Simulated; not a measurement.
With the unnamed program at the r²SCAN level (PAW), TaSi2 in the hexagonal phase (P6_422; Ta on 3c, Si on 6i) relaxes to a = 4.780 Å, c = 6.554 Å. Against the elements it lies at -0.46 eV/atom, with no fitted shifts.

Electronic character: metallic (no gap).

Measured, for comparison: ΔH_f (eV/atom) -0.48 [room temperature; 298 K; as given in Amanda Wang, Ryan Kingsbury, Matthew McDermott et al., Scientific Reports (2021), doi:10.1038/s41598-021-94550-5] against -0.46. The calculation is for a static lattice.

The workflow started from a Materials Project entry (that database holds measured and hypothetical structures alike); the Crystallography Open Database files this formula in space group No. 181, but the cells were not matched. Whether it is the stable phase at ambient conditions was not checked. Symmetry was held in the r²SCAN relaxation; its stability against distortions is not shown here. No spin polarisation was allowed. The references are the lowest solids computed at this level, not always the standard phases. Scalar-relativistic: spin–orbit coupling is off unless named, which matters more the heavier the elements.

Potentials: the later of the program's two PAW sets.
